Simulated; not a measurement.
Question: Pd (fcc (Cu type), Fm-3m) is relaxed with r²SCAN+D4 (plane waves, PAW). What lattice parameters of the conventional cell result?

Answer: a = 3.896 Å.

Measured, for comparison: a (Å) 3.876 [static lattice; 0 K; as given in Daniel Mejia-Rodriguez, S. B. Trickey, Physical review. B. (2018), arXiv:1807.09216] against 3.896. The calculation is for a static lattice.

Symmetry was held in the r²SCAN+D4 relaxation. The run is not spin-polarised. The pairwise dispersion correction was not fitted to metals.

Potentials: the later of the program's two PAW sets.
